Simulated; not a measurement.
# C₂H₅NO: one molecule under many settings

How do the results and run time of C₂H₅NO respond when the settings are drawn wide?

Program: an electronic-structure code, Gaussian basis. Level of theory: the settings change from run to run. These are calculated values, not measurements.

### Step 1. The relaxed structure

An earlier PBE0-D4 in a triple-zeta def2 set relaxation fixed the geometry.

SMILES `C=NCO`, 9 atoms, charge 0, spin multiplicity 1.

Atoms are counted from 1 here; the program's logs count them from 0.

Bond lengths: C1–N2 1.257 Å, C1–H5 1.090 Å, C1–H6 1.098 Å, N2–C3 1.442 Å, C3–O4 1.397 Å, C3–H7 1.098 Å, C3–H8 1.100 Å, O4–H9 0.963 Å. Angles: N2–C1–H5 119.5°, N2–C1–H6 123.3°, H5–C1–H6 117.3°, C1–N2–C3 118.2°, N2–C3–O4 110.5°, N2–C3–H7 112.9°, N2–C3–H8 106.8°, O4–C3–H7 106.5°, O4–C3–H8 111.5°, H7–C3–H8 108.6°, C3–O4–H9 107.1°.

Geometry (Å):

```mol
C2H5NO
  3D, bonds by distance, orders not assigned

  9  8  0  0  0  0  0  0  0  0999 V2000
   -1.5085   -0.1329    0.0960 C   0  0
   -0.3799   -0.6017   -0.1988 N   0  0
    0.7528    0.2898   -0.1847 C   0  0
    1.8108   -0.2752    0.5310 O   0  0
   -2.3810   -0.7852    0.0773 H   0  0
   -1.6705    0.9167    0.3765 H   0  0
    0.5326    1.2541    0.2926 H   0  0
    1.0282    0.4720   -1.2341 H   0  0
    1.9040   -1.1840    0.2273 H   0  0
  1  2  8  0
  2  3  8  0
  3  4  8  0
  1  5  8  0
  1  6  8  0
  3  7  8  0
  3  8  8  0
  4  9  8  0
M  END
```

### Step 2. PBE-QIDH/ANO-RCC-VTZP

This run has multiplicity 3, coordinates scaled by 0.96.

in.yaml

```yaml
crystal:
  periodic: [false, false, false]
  atoms:
    - {symbol: C, position_ang: [-1.448140, -0.127589, 0.092121]}
    - {symbol: N, position_ang: [-0.364738, -0.577607, -0.190843]}
    - {symbol: C, position_ang: [0.722651, 0.278235, -0.177330]}
    - {symbol: O, position_ang: [1.738386, -0.264191, 0.509774]}
    - {symbol: H, position_ang: [-2.285761, -0.753774, 0.074197]}
    - {symbol: H, position_ang: [-1.603713, 0.880062, 0.361401]}
    - {symbol: H, position_ang: [0.511264, 1.203906, 0.280888]}
    - {symbol: H, position_ang: [0.987086, 0.453141, -1.184757]}
    - {symbol: H, position_ang: [1.827830, -1.136631, 0.218229]}
basis:
  gaussian: {orbitals: ANO-RCC-VTZP}
magnetization: {spin_polarized: true, initial_magnetization: 2}
hamiltonian: {xc: {name: PBE-QIDH}}
output: {forces: true}
```

Launch:

```bash
> dft run in.yaml --threads 2 --pin off --events-out ev --progress --plain --max-ram 4352MiB
```

Log:

```text
Functional definition: PBE-QIDH
  name "PBE-QIDH"
  cite "Brémond, Sancho-García, Pérez-Jiménez & Adamo, J. Chem. Phys. 141, 031101 (2014) doi:10.1063/1.4890314"
  cite "Perdew, Burke & Ernzerhof, Phys. Rev. Lett. 77, 3865 (1996) doi:10.1103/PhysRevLett.77.3865"
  parameter a = 3^(-1/3)
  parameter c = 1/3
  exchange = (1 - a)*pbe_x + a*exact_x
  correlation = (1 - c)*pbe_c + c*(mp2_os + mp2_ss)
1098 factors; integrals over basis functions are off by at most 1.1e-3 eV
mean field evaluation 1: about -5672.8343 eV, gradient 3.1e1 eV
mean field evaluation 2: about -5672.9425 eV, gradient 3.1e1 eV
mean field evaluation 4: about -5677.0686 eV, gradient 3.3e0 eV
mean field evaluation 8: about -5677.1913 eV, gradient 6.1e-1 eV
mean field evaluation 16: about -5677.2004 eV, gradient 4.6e-3 eV
mean field evaluation 32: about -5676.5588 eV, gradient 7.4e0 eV
mean field -5677.20035334 eV, -208.6332648407 hartree, gradient 8.4e-6 eV, S^2 2.013381; 2 other end points of the search recorded, 0 dependent functions left out
4 core orbitals not correlated: weight in the atoms' cores, before any rotation towards them, 1.000 or more for the frozen orbitals, at most 0.000 for the correlated occupied ones
reference -5677.20037534 eV, -208.6332656492 hartree; 13, 11 occupied and 173, 175 virtual orbitals, 1098 factors
second order -22.40315527 eV of doubles, -0.00000000 eV of singles
the calculation of the forces begins
Total energy: -5684.66809376 eV, -208.9076992394 hartree
Relativity: scalar
Atom 0 at    -1.448140    -0.127589     0.092121 Å, force    -9.462801     1.201564     1.603152 eV/Å
Atom 1 at    -0.364738    -0.577607    -0.190843 Å, force     6.915791    -0.715977    -0.714306 eV/Å
Atom 2 at     0.722651     0.278235    -0.177330 Å, force     1.439664    -1.482907    -1.779125 eV/Å
Atom 3 at     1.738386    -0.264191     0.509774 Å, force     2.115821     0.815947     1.782289 eV/Å
Atom 4 at    -2.285761    -0.753774     0.074197 Å, force    -1.382783    -0.522103    -0.174828 eV/Å
Atom 5 at    -1.603713     0.880062     0.361401 Å, force     0.071728     0.821269     0.517126 eV/Å
Atom 6 at     0.511264     1.203906     0.280888 Å, force    -0.929798     0.877417     0.546549 eV/Å
Atom 7 at     0.987086     0.453141    -1.184757 Å, force     0.738063     0.667029    -1.404899 eV/Å
Atom 8 at     1.827830    -1.136631     0.218229 Å, force     0.494316    -1.662239    -0.375958 eV/Å
Dipole moment:     0.031193    -0.049931    -0.233113 e Å
```

Wall time 47 s (2 threads of Arm Neoverse V1, shared host); peak memory 1 GiB.

Largest force 9.673 eV/Å, dipole 1.15 D, ⟨S²⟩ 2.013.

### Step 3. B2PLYP/6-31G*

Set apart from the defaults: unrestricted orbitals, finite nuclei, high accuracy.

in.yaml

```yaml
crystal:
  periodic: [false, false, false]
  atoms:
    - {symbol: C, position_ang: [-1.508479, -0.132905, 0.095960]}
    - {symbol: N, position_ang: [-0.379936, -0.601674, -0.198795]}
    - {symbol: C, position_ang: [0.752762, 0.289828, -0.184719]}
    - {symbol: O, position_ang: [1.810819, -0.275199, 0.531015]}
    - {symbol: H, position_ang: [-2.381001, -0.785181, 0.077288]}
    - {symbol: H, position_ang: [-1.670535, 0.916731, 0.376459]}
    - {symbol: H, position_ang: [0.532566, 1.254068, 0.292592]}
    - {symbol: H, position_ang: [1.028214, 0.472022, -1.234122]}
    - {symbol: H, position_ang: [1.903990, -1.183991, 0.227322]}
basis:
  gaussian: {orbitals: "6-31G*", nuclear_model: gaussian}
magnetization: {spin_polarized: true, initial_magnetization: 0}
hamiltonian: {xc: {name: B2PLYP}}
accuracy: high
```

Same command.

Log:

```text
Functional definition: B2PLYP
  name "B2PLYP"
  cite "Grimme, J. Chem. Phys. 124, 034108 (2006) doi:10.1063/1.2148954"
  cite "Becke, Phys. Rev. A 38, 3098 (1988) doi:10.1103/PhysRevA.38.3098"
  cite "Lee, Yang & Parr, Phys. Rev. B 37, 785 (1988) doi:10.1103/PhysRevB.37.785"
  parameter a = 0.53
  parameter c = 0.27
  exchange = (1 - a)*b88_x + a*exact_x
  correlation = (1 - c)*lyp_c + c*(mp2_os + mp2_ss)
1616 factors; integrals over basis functions are off by at most 3.1e-9 eV
mean field evaluation 1: about -5676.6496 eV, gradient 2.9e1 eV
mean field evaluation 2: about -5676.6462 eV, gradient 2.9e1 eV
mean field evaluation 4: about -5679.8544 eV, gradient 3.5e0 eV
mean field evaluation 8: about -5679.9076 eV, gradient 4.1e-1 eV
mean field evaluation 16: about -5679.9083 eV, gradient 1.6e-5 eV
mean field -5679.90827757 eV, -208.7327792206 hartree, gradient 4.5e-8 eV, S^2 0.000000; 0 other end points of the search recorded, 0 dependent functions left out
4 core orbitals not correlated: weight in the atoms' cores, before any rotation towards them, 1.000 or more for the frozen orbitals, at most 0.000 for the correlated occupied ones
reference -5679.90829765 eV, -208.7327799583 hartree; 12, 12 occupied and 54, 54 virtual orbitals, 1616 factors
second order -19.74974118 eV of doubles, -0.00000000 eV of singles
Total energy: -5685.24072776 eV, -208.9287431508 hartree
```

Wall time 4.6 s (2 threads of Arm Neoverse V1, shared host).

⟨S²⟩ 0.000.

### Step 4. revPBE0/STO-3G

Set apart from the defaults: multiplicity 3, atoms shaken by 0.08 Å, a grid of angular degree 11, D3(BJ) dispersion.

in.yaml

```yaml
crystal:
  periodic: [false, false, false]
  atoms:
    - {symbol: C, position_ang: [-1.594343, -0.181514, 0.107912]}
    - {symbol: N, position_ang: [-0.423442, -0.600188, -0.203695]}
    - {symbol: C, position_ang: [0.706645, 0.275740, -0.433983]}
    - {symbol: O, position_ang: [1.790117, -0.362523, 0.560655]}
    - {symbol: H, position_ang: [-2.286981, -0.762179, 0.013863]}
    - {symbol: H, position_ang: [-1.487529, 1.022268, 0.433063]}
    - {symbol: H, position_ang: [0.534405, 1.266540, 0.181932]}
    - {symbol: H, position_ang: [1.032543, 0.538755, -1.167016]}
    - {symbol: H, position_ang: [1.986508, -1.151300, 0.249503]}
basis:
  gaussian: {orbitals: STO-3G, final_grid: {core_spheres: 5, valence_spheres: 4, degree: 11}}
magnetization: {spin_polarized: true, initial_magnetization: 2}
hamiltonian: {xc: {name: revPBE0}, dispersion: d3bj}
output: {forces: true}
```

Same command.

Log:

```text
Functional definition: revPBE0
  name "revPBE0"
  cite "Zhang & Yang, Phys. Rev. Lett. 80, 890 (1998) doi:10.1103/PhysRevLett.80.890"
  cite "Adamo & Barone, J. Chem. Phys. 110, 6158 (1999) doi:10.1063/1.478522"
  cite "Perdew, Burke & Ernzerhof, Phys. Rev. Lett. 77, 3865 (1996) doi:10.1103/PhysRevLett.77.3865"
  parameter a = 0.25
  parameter kappa = 1.245
  parameter beta = 0.06672455060314922
  exchange = (1 - a)*pbe_x(kappa = kappa, mu = beta*pi^2/3) + a*exact_x
  correlation = pbe_c(beta = beta)
351 factors; integrals over basis functions are off by at most 3.1e-5 eV
mean field evaluation 1: about -5603.9997 eV, gradient 1.5e1 eV
mean field evaluation 2: about -5601.4876 eV, gradient 2.5e1 eV
mean field evaluation 4: about -5605.5818 eV, gradient 1.8e0 eV
mean field evaluation 8: about -5605.6402 eV, gradient 9.3e-2 eV
mean field evaluation 16: about -5605.6409 eV, gradient 3.4e-4 eV
mean field -5605.64088372 eV, -206.0035028367 hartree, gradient 4.9e-5 eV, S^2 2.002837; 2 other end points of the search recorded, 0 dependent functions left out
the calculation of the forces begins
reference -5605.64092063 eV, -206.0035041932 hartree; 17, 15 occupied and 8, 10 virtual orbitals, 351 factors
Total energy: -5605.95004888 eV, -206.0148644471 hartree
Atom 0 at    -1.594343    -0.181514     0.107912 Å, force     2.848076    14.086583     3.490041 eV/Å
Atom 1 at    -0.423442    -0.600188    -0.203695 Å, force     7.569273    -1.699255    -2.053887 eV/Å
Atom 2 at     0.706645     0.275740    -0.433983 Å, force    -4.718040    -6.666534    24.289400 eV/Å
Atom 3 at     1.790117    -0.362523     0.560655 Å, force    -3.890630    13.094291     2.738183 eV/Å
Atom 4 at    -2.286981    -0.762179     0.013863 Å, force   -10.650603    -7.167354    -1.208291 eV/Å
Atom 5 at    -1.487529     1.022268     0.433063 Å, force    -1.460397    -4.431944    -0.370884 eV/Å
Atom 6 at     0.534405     1.266540     0.181932 Å, force    -0.415661    -1.939946    -1.317314 eV/Å
Atom 7 at     1.032543     0.538755    -1.167016 Å, force     8.333495     5.833399   -20.391854 eV/Å
Atom 8 at     1.986508    -1.151300     0.249503 Å, force     2.384486   -11.109240    -5.175393 eV/Å
Dipole moment:     0.052041     0.048395    -0.308632 e Å
```

It took 0.6 s on 2 threads of Arm Neoverse V1, shared host.

Largest force 25.626 eV/Å, dipole 1.52 D, ⟨S²⟩ 2.003.

### Step 5. r2SCAN/cc-pVTZ-DK

This run has density fitting with def2-universal-jkfit, D3(BJ) with three-body dispersion.

in.yaml

```yaml
crystal:
  periodic: [false, false, false]
  atoms:
    - {symbol: C, position_ang: [-1.508479, -0.132905, 0.095960]}
    - {symbol: N, position_ang: [-0.379936, -0.601674, -0.198795]}
    - {symbol: C, position_ang: [0.752762, 0.289828, -0.184719]}
    - {symbol: O, position_ang: [1.810819, -0.275199, 0.531015]}
    - {symbol: H, position_ang: [-2.381001, -0.785181, 0.077288]}
    - {symbol: H, position_ang: [-1.670535, 0.916731, 0.376459]}
    - {symbol: H, position_ang: [0.532566, 1.254068, 0.292592]}
    - {symbol: H, position_ang: [1.028214, 0.472022, -1.234122]}
    - {symbol: H, position_ang: [1.903990, -1.183991, 0.227322]}
basis:
  gaussian: {orbitals: cc-pVTZ-DK, fitting: {mean_field: def2-universal-jkfit}}
hamiltonian: {xc: {name: r2SCAN}, dispersion: d3bjatm}
output: {forces: true}
```

The command is unchanged.

Log:

```text
Functional definition: r2SCAN
  name "r2SCAN"
  cite "Furness, Kaplan, Ning, Perdew & Sun, J. Phys. Chem. Lett. 11, 8208 (2020) doi:10.1021/acs.jpclett.0c02405"
  cite "Furness, Kaplan, Ning, Perdew & Sun, J. Phys. Chem. Lett. 11, 9248 (2020) doi:10.1021/acs.jpclett.0c03077"
  parent r2scan
  parameter k0 = 0.174
  parameter k1 = 0.065
  parameter a1 = 4.9479
  exchange = r2scan_x(k0 = k0, k1 = k1, a1 = a1)
  correlation = r2scan_c
394 factors; integrals over basis functions are off by at most 9.5e-1 eV
mean field evaluation 1: about -5686.1920 eV, gradient 6.1e1 eV
mean field evaluation 2: about -5677.1396 eV, gradient 9.0e1 eV
mean field evaluation 4: about -5693.3468 eV, gradient 6.8e0 eV
mean field evaluation 8: about -5693.4419 eV, gradient 1.8e-1 eV
mean field evaluation 16: about -5693.4419 eV, gradient 3.0e-5 eV
mean field -5693.44191259 eV, -209.2301311341 hartree, gradient 3.0e-5 eV, S^2 0.000000; 0 other end points of the search recorded, 0 dependent functions left out
the calculation of the forces begins
reference -5693.44192259 eV, -209.2301315017 hartree; 16, 16 occupied and 174, 174 virtual orbitals, 394 factors
Total energy: -5693.47821696 eV, -209.2314652952 hartree
Relativity: scalar
Atom 0 at    -1.508479    -0.132905     0.095960 Å, force    -0.284135     0.102613     0.073535 eV/Å
Atom 1 at    -0.379936    -0.601674    -0.198795 Å, force     0.123035    -0.287241    -0.109545 eV/Å
Atom 2 at     0.752762     0.289828    -0.184719 Å, force    -0.053154     0.224840    -0.142101 eV/Å
Atom 3 at     1.810819    -0.275199     0.531015 Å, force     0.250365    -0.027233     0.246464 eV/Å
Atom 4 at    -2.381001    -0.785181     0.077288 Å, force     0.005960     0.006802     0.006559 eV/Å
Atom 5 at    -1.670535     0.916731     0.376459 Å, force    -0.014879     0.029469     0.003714 eV/Å
Atom 6 at     0.532566     1.254068     0.292592 Å, force     0.015082     0.014653     0.007991 eV/Å
Atom 7 at     1.028214     0.472022    -1.234122 Å, force    -0.023857     0.005046    -0.032000 eV/Å
Atom 8 at     1.903990    -1.183991     0.227322 Å, force    -0.018418    -0.068949    -0.054616 eV/Å
Dipole moment:    -0.274628     0.097406    -0.136247 e Å
```

It took 3.7 s on 2 threads of Arm Neoverse V1, shared host.

Largest force 0.352 eV/Å, dipole 1.55 D.

(Continued in part 2 of 2.)
